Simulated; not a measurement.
With LDA (plane waves, PAW), CeO2 in the fluorite structure (Fm-3m) relaxes to a = 5.359 Å. Ce has 8 nearest neighbours from 2.32 Å (cubic); O has 4 nearest neighbours from 2.32 Å (tetrahedral). Its formation energy from the elements is -3.58 eV/atom, with no fitted shifts.

It is gapped at this level: 2.02 eV (indirect). The valence maximum lies on the K–Γ line, 28 % of the way from K and the conduction minimum at L (4 equivalent valleys). Electrons at the band edge weigh 1.2, 10, 10 mₑ (principal values). The hole mass is 1.1, 1.2, 1.9 mₑ (principal values).

An equation-of-state fit gives a bulk modulus of 206 GPa. The relaxed-ion elastic constants in GPa are C11 = 377, C12 = 121, C44 = 67.9. The elastic constants imply a Debye temperature near 490 K. Perturbation theory gives ε∞ = 7.72. Letting the ions move raises it to ε0 = 26.7. Born charges are Ce +5.77, O -2.88 e. The phonon dispersion is stable (no imaginary branch). Without the LO–TO term the highest mode at Γ lies at 447 cm⁻¹.

Measured, for comparison: a (Å) 5.391 [0 K or low temperature; 0 K; as given in arXiv:2411.06536] against 5.359; B₀ (GPa) 220 [room temperature; as given in High Pressure Brillouin Spectroscopy and X-ray Diffraction of Cerium Dioxide, PMC8269805] against 206; ε∞ 5.31 [temperature not stated; as given in Toward a consistent prediction of defect chemistry in CeO2 (PMC9835833)] against 7.72. The calculation is for a static lattice.

The LDA relaxation kept the symmetry of its start. The run is not spin-polarised. The 4f shell is in the valence. No Hubbard U is applied. The references are the lowest solids computed at this level, not always the standard phases (solids in place of the gases). Spin–orbit coupling is left out wherever it is not named.

Potentials: the later of the program's two PAW sets.
